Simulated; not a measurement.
# C₄H₆O: a spread of methods and bases

Aim: run C₄H₆O under a spread of inputs, and see what each costs and gives.

Method: the settings change from run to run; program: unnamed code, Gaussian basis.

### Step 1. The geometry

The structure was relaxed beforehand with PBE0-D4 in a triple-zeta def2 set.

SMILES `C=C=C(C)O`, 11 atoms, charge 0, spin multiplicity 1.

Atoms are counted from 1 here; the program's logs count them from 0.

Bond lengths: C1–C2 1.302 Å, C1–H6 1.088 Å, C1–H7 1.088 Å, C2–C3 1.308 Å, C3–C4 1.488 Å, C3–O5 1.370 Å, C4–H8 1.093 Å, C4–H9 1.088 Å, C4–H10 1.093 Å, O5–H11 0.962 Å. Angles: C2–C1–H6 121.8°, C2–C1–H7 121.8°, H6–C1–H7 116.4°, C1–C2–C3 179.9°, C2–C3–C4 124.5°, C2–C3–O5 123.5°, C4–C3–O5 112.0°, C3–C4–H8 110.0°, C3–C4–H9 110.9°, C3–C4–H10 110.0°, H8–C4–H9 109.2°, H8–C4–H10 107.7°, H9–C4–H10 109.2°, C3–O5–H11 108.6°.

Geometry (Å):

```
C    -0.8832    1.5963   -1.1074
C    -0.3771    0.5316   -0.5540
C     0.1323   -0.5363    0.0035
C     0.7593   -0.5655    1.3529
O     0.1486   -1.7676   -0.5965
H    -1.9273    1.8710   -0.9725
H    -0.2837    2.2603   -1.7267
H     1.7978   -0.8991    1.2750
H     0.7343    0.4205    1.8131
H     0.2303   -1.2750    1.9951
H    -0.2657   -1.6933   -1.4619
```

### Step 2. HSE06/def2-SVP

Options: charge +1, multiplicity 2.

File in.yaml:

```yaml
crystal:
  periodic: [false, false, false]
  atoms:
    - {symbol: C, position_ang: [-0.883230, 1.596293, -1.107377]}
    - {symbol: C, position_ang: [-0.377123, 0.531640, -0.553974]}
    - {symbol: C, position_ang: [0.132254, -0.536251, 0.003464]}
    - {symbol: C, position_ang: [0.759311, -0.565469, 1.352880]}
    - {symbol: O, position_ang: [0.148637, -1.767590, -0.596503]}
    - {symbol: H, position_ang: [-1.927309, 1.870978, -0.972450]}
    - {symbol: H, position_ang: [-0.283748, 2.260268, -1.726716]}
    - {symbol: H, position_ang: [1.797756, -0.899080, 1.274956]}
    - {symbol: H, position_ang: [0.734326, 0.420470, 1.813107]}
    - {symbol: H, position_ang: [0.230344, -1.275021, 1.995101]}
    - {symbol: H, position_ang: [-0.265720, -1.693338, -1.461889]}
basis:
  gaussian: {orbitals: def2-SVP}
total_charge: 1
magnetization: {spin_polarized: true, initial_magnetization: 1}
hamiltonian: {xc: {name: HSE06}}
```

On the command line:

```
> dft run in.yaml --threads 4 --pin off --events-out ev --progress --plain --max-ram 10444MiB
```

Standard output:

```text
Functional definition: HSE06
  name "HSE06"
  cite "Heyd, Scuseria & Ernzerhof, J. Chem. Phys. 118, 8207 (2003) doi:10.1063/1.1564060"
  cite "Krukau, Vydrov, Izmaylov & Scuseria, J. Chem. Phys. 125, 224106 (2006) doi:10.1063/1.2404663"
  cite "Heyd & Scuseria, J. Chem. Phys. 120, 7274 (2004) doi:10.1063/1.1668634"
  cite "Ernzerhof & Perdew, J. Chem. Phys. 109, 3313 (1998) doi:10.1063/1.476928"
  cite "Perdew, Burke & Ernzerhof, Phys. Rev. Lett. 77, 3865 (1996) doi:10.1103/PhysRevLett.77.3865"
  parent pbe
  parameter a = 0.25
  parameter omega = 0.11/bohr
  # The whole range is PBE's own exchange, as in plane waves. The composition of these papers is wPBEh.
  exchange = pbe_x - a*pbe_x_sr(omega) + a*exact_x_sr(omega)
  correlation = pbe_c
1123 factors; their error is unknown
91 factors; integrals over basis functions are off by at most 3.4e-7 eV
mean field evaluation 1: about -6260.4535 eV, gradient 4.6e1 eV
mean field evaluation 2: about -6256.1592 eV, gradient 5.7e1 eV
mean field evaluation 4: about -6270.2563 eV, gradient 1.9e0 eV
mean field evaluation 8: about -6270.2772 eV, gradient 2.3e-1 eV
mean field evaluation 16: about -6270.2734 eV, gradient 1.7e-3 eV
mean field -6270.27342736 eV, -230.4282983114 hartree, gradient 7.6e-5 eV, S^2 0.757411; 0 other end points of the search recorded, 0 dependent functions left out
reference -6270.27345715 eV, -230.4282994064 hartree; 19, 18 occupied and 81, 82 virtual orbitals, 1123 factors
Total energy: -6270.27345715 eV, -230.4282994064 hartree
```

Run time: 1.4 s. Hardware: 4 threads of Intel Xeon at 2.60GHz, shared host.

⟨S²⟩ 0.757.

### Step 3. LC-wPBE/def2-SVPD

Edit in.yaml of step 2 so:

```diff
@@ -15,5 +15,4 @@
 basis:
-  gaussian: {orbitals: def2-SVP}
-total_charge: 1
-magnetization: {spin_polarized: true, initial_magnetization: 1}
-hamiltonian: {xc: {name: HSE06}}
+  gaussian: {orbitals: def2-SVPD}
+hamiltonian: {xc: {name: LC-wPBE}}
+output: {forces: true}
```

The command is unchanged.

Standard output (excerpt; [...] marks lines left out):

```text
Functional definition: LC-wPBE
  name "LC-wPBE"
  cite "Vydrov & Scuseria, J. Chem. Phys. 125, 234109 (2006) doi:10.1063/1.2409292"
  cite "Heyd & Scuseria, J. Chem. Phys. 120, 7274 (2004) doi:10.1063/1.1668634"
  cite "Ernzerhof & Perdew, J. Chem. Phys. 109, 3313 (1998) doi:10.1063/1.476928"
  cite "Perdew, Burke & Ernzerhof, Phys. Rev. Lett. 77, 3865 (1996) doi:10.1103/PhysRevLett.77.3865"
  parent pbe
[...]
1245 factors; their error is unknown
606 factors; integrals over basis functions are off by at most 1.5e-5 eV
[...]
mean field -6282.73798216 eV, -230.8863622517 hartree, gradient 4.6e-5 eV, S^2 0.000000; 0 other end points of the search recorded, 0 dependent functions left out
[...]
reference -6282.73798217 eV, -230.8863622519 hartree; 19, 19 occupied and 132, 132 virtual orbitals, 1245 factors
Total energy: -6282.73798217 eV, -230.8863622519 hartree
[...]
Atom 1 at    -0.377123     0.531640    -0.553974 Å, force    -0.010793    -0.024164    -0.038082 eV/Å
Atom 2 at     0.132254    -0.536251     0.003464 Å, force     0.134259    -0.285135     0.146191 eV/Å
Atom 3 at     0.759311    -0.565469     1.352880 Å, force     0.012232    -0.010982     0.021960 eV/Å
Atom 4 at     0.148637    -1.767590    -0.596503 Å, force    -0.079072     0.134600    -0.104862 eV/Å
Atom 5 at    -1.927309     1.870978    -0.972450 Å, force    -0.220847     0.023872     0.050143 eV/Å
Atom 6 at    -0.283748     2.260268    -1.726716 Å, force     0.154725     0.111867    -0.122209 eV/Å
Atom 7 at     1.797756    -0.899080     1.274956 Å, force     0.152215    -0.048520    -0.026626 eV/Å
Atom 8 at     0.734326     0.420470     1.813107 Å, force    -0.001467     0.181649     0.090898 eV/Å
Atom 9 at     0.230344    -1.275021     1.995101 Å, force    -0.088992    -0.105917     0.084194 eV/Å
Atom 10 at    -0.265720    -1.693338    -1.461889 Å, force     0.014394    -0.113603    -0.026645 eV/Å
Dipole moment:    -0.074508     0.146154    -0.087646 e Å
```

Run time: 1.5 s. Hardware: 4 threads of Intel Xeon at 2.60GHz, shared host.

Largest force 0.347 eV/Å, dipole 0.89 D.

### Step 4. HSE06/def2-TZVP

Options: D3(BJ) dispersion.

Edit in.yaml of step 3 so:

```diff
@@ -15,4 +15,4 @@
 basis:
-  gaussian: {orbitals: def2-SVPD}
-hamiltonian: {xc: {name: LC-wPBE}}
+  gaussian: {orbitals: def2-TZVP}
+hamiltonian: {xc: {name: HSE06}, dispersion: d3bj}
 output: {forces: true}
```

Same command.

Standard output (excerpt; [...] marks lines left out):

```text
Functional definition: HSE06
  name "HSE06"
  cite "Heyd, Scuseria & Ernzerhof, J. Chem. Phys. 118, 8207 (2003) doi:10.1063/1.1564060"
  cite "Krukau, Vydrov, Izmaylov & Scuseria, J. Chem. Phys. 125, 224106 (2006) doi:10.1063/1.2404663"
  cite "Heyd & Scuseria, J. Chem. Phys. 120, 7274 (2004) doi:10.1063/1.1668634"
  cite "Ernzerhof & Perdew, J. Chem. Phys. 109, 3313 (1998) doi:10.1063/1.476928"
  cite "Perdew, Burke & Ernzerhof, Phys. Rev. Lett. 77, 3865 (1996) doi:10.1103/PhysRevLett.77.3865"
  parent pbe
[...]
  # The whole range is PBE's own exchange, as in plane waves. The composition of these papers is wPBEh.
[...]
1135 factors; their error is unknown
91 factors; integrals over basis functions are off by at most 4.0e-7 eV
[...]
Atom 1 at    -0.377123     0.531640    -0.553974 Å, force    -0.002740     0.006666    -0.004400 eV/Å
Atom 2 at     0.132254    -0.536251     0.003464 Å, force     0.005389    -0.009299     0.007469 eV/Å
Atom 3 at     0.759311    -0.565469     1.352880 Å, force     0.000065     0.001534     0.002046 eV/Å
Atom 4 at     0.148637    -1.767590    -0.596503 Å, force     0.005942    -0.015381     0.003016 eV/Å
Atom 5 at    -1.927309     1.870978    -0.972450 Å, force    -0.007770     0.004357     0.000012 eV/Å
Atom 6 at    -0.283748     2.260268    -1.726716 Å, force     0.002408     0.005892    -0.004645 eV/Å
Atom 7 at     1.797756    -0.899080     1.274956 Å, force     0.004872    -0.002241    -0.000153 eV/Å
Atom 8 at     0.734326     0.420470     1.813107 Å, force     0.000287     0.002170     0.001034 eV/Å
Atom 9 at     0.230344    -1.275021     1.995101 Å, force    -0.002396    -0.003494     0.003224 eV/Å
Atom 10 at    -0.265720    -1.693338    -1.461889 Å, force    -0.002865     0.002260    -0.004425 eV/Å
Dipole moment:    -0.062692     0.101517    -0.084984 e Å
```

Wall time 2 s (4 threads of Intel Xeon at 2.60GHz, shared host).

Largest force 0.017 eV/Å, dipole 0.70 D.

### Step 5. HSE06/cc-pVTZ-DK

Options: density fitting with def2-universal-jkfit.

Edit in.yaml of step 4 so:

```diff
@@ -15,4 +15,4 @@
 basis:
-  gaussian: {orbitals: def2-TZVP}
-hamiltonian: {xc: {name: HSE06}, dispersion: d3bj}
+  gaussian: {orbitals: cc-pVTZ-DK, fitting: {mean_field: def2-universal-jkfit}}
+hamiltonian: {xc: {name: HSE06}}
 output: {forces: true}
```

Launched as before.

Standard output (excerpt; [...] marks lines left out):

```text
Functional definition: HSE06
  name "HSE06"
  cite "Heyd, Scuseria & Ernzerhof, J. Chem. Phys. 118, 8207 (2003) doi:10.1063/1.1564060"
  cite "Krukau, Vydrov, Izmaylov & Scuseria, J. Chem. Phys. 125, 224106 (2006) doi:10.1063/1.2404663"
  cite "Heyd & Scuseria, J. Chem. Phys. 120, 7274 (2004) doi:10.1063/1.1668634"
  cite "Ernzerhof & Perdew, J. Chem. Phys. 109, 3313 (1998) doi:10.1063/1.476928"
  cite "Perdew, Burke & Ernzerhof, Phys. Rev. Lett. 77, 3865 (1996) doi:10.1103/PhysRevLett.77.3865"
  parent pbe
[...]
  # The whole range is PBE's own exchange, as in plane waves. The composition of these papers is wPBEh.
[...]
485 factors; integrals over basis functions are off by at most 9.5e-1 eV
485 factors; integrals over basis functions are off by at most 1.8e-7 eV
[...]
Atom 1 at    -0.377123     0.531640    -0.553974 Å, force    -0.001164     0.020931     0.006383 eV/Å
Atom 2 at     0.132254    -0.536251     0.003464 Å, force    -0.020167     0.026806    -0.029508 eV/Å
Atom 3 at     0.759311    -0.565469     1.352880 Å, force     0.010346     0.007591     0.027500 eV/Å
Atom 4 at     0.148637    -1.767590    -0.596503 Å, force    -0.014061    -0.053889    -0.060562 eV/Å
Atom 5 at    -1.927309     1.870978    -0.972450 Å, force     0.013755     0.000087    -0.003205 eV/Å
Atom 6 at    -0.283748     2.260268    -1.726716 Å, force    -0.010787    -0.006596     0.008065 eV/Å
Atom 7 at     1.797756    -0.899080     1.274956 Å, force    -0.017255     0.002406     0.004690 eV/Å
Atom 8 at     0.734326     0.420470     1.813107 Å, force     0.003137    -0.023931    -0.006352 eV/Å
Atom 9 at     0.230344    -1.275021     1.995101 Å, force     0.012083     0.009946    -0.008794 eV/Å
Atom 10 at    -0.265720    -1.693338    -1.461889 Å, force     0.027958     0.014657     0.069245 eV/Å
Dipole moment:    -0.058752     0.089037    -0.082841 e Å
```

Run time: 2.2 s. Hardware: 4 threads of Intel Xeon at 2.60GHz, shared host; peak memory 0.5 GiB.

Largest force 0.082 eV/Å, dipole 0.65 D.

### Step 6. PBE0/def2-mTZVPP

Set apart from the defaults: D3(BJ) with three-body dispersion, high accuracy.

Edit in.yaml of step 5 so:

```diff
@@ -15,4 +15,4 @@
 basis:
-  gaussian: {orbitals: cc-pVTZ-DK, fitting: {mean_field: def2-universal-jkfit}}
-hamiltonian: {xc: {name: HSE06}}
-output: {forces: true}
+  gaussian: {orbitals: def2-mTZVPP}
+hamiltonian: {xc: {name: PBE0}, dispersion: d3bjatm}
+accuracy: high
```

Launched as before.

Standard output:

```text
Functional definition: PBE0
  name "PBE0"
  cite "Adamo & Barone, J. Chem. Phys. 110, 6158 (1999) doi:10.1063/1.478522"
  cite "Perdew, Burke & Ernzerhof, Phys. Rev. Lett. 77, 3865 (1996) doi:10.1103/PhysRevLett.77.3865"
  parent pbe
  parameter a = 0.25
  parameter kappa = 0.804
  parameter beta = 0.06672455060314922
  exchange = (1 - a)*pbe_x(kappa = kappa, mu = beta*pi^2/3) + a*exact_x
  correlation = pbe_c(beta = beta)
2838 factors; integrals over basis functions are off by at most 2.4e-8 eV
mean field evaluation 1: about -6277.7223 eV, gradient 6.0e1 eV
mean field evaluation 2: about -6276.6790 eV, gradient 6.3e1 eV
mean field evaluation 4: about -6285.5265 eV, gradient 4.0e0 eV
mean field evaluation 8: about -6285.8464 eV, gradient 4.0e-1 eV
mean field evaluation 16: about -6285.8468 eV, gradient 1.3e-4 eV
mean field -6285.84677240 eV, -231.0006081857 hartree, gradient 8.5e-8 eV, S^2 0.000000; 0 other end points of the search recorded, 0 dependent functions left out
reference -6285.84677498 eV, -231.0006082807 hartree; 19, 19 occupied and 111, 111 virtual orbitals, 2838 factors
Total energy: -6286.01194314 eV, -231.0066780986 hartree
```

Wall time 3 s (4 threads of Intel Xeon at 2.60GHz, shared host); peak memory 0.56 GiB.

(Part 1 of 2 ends here.)
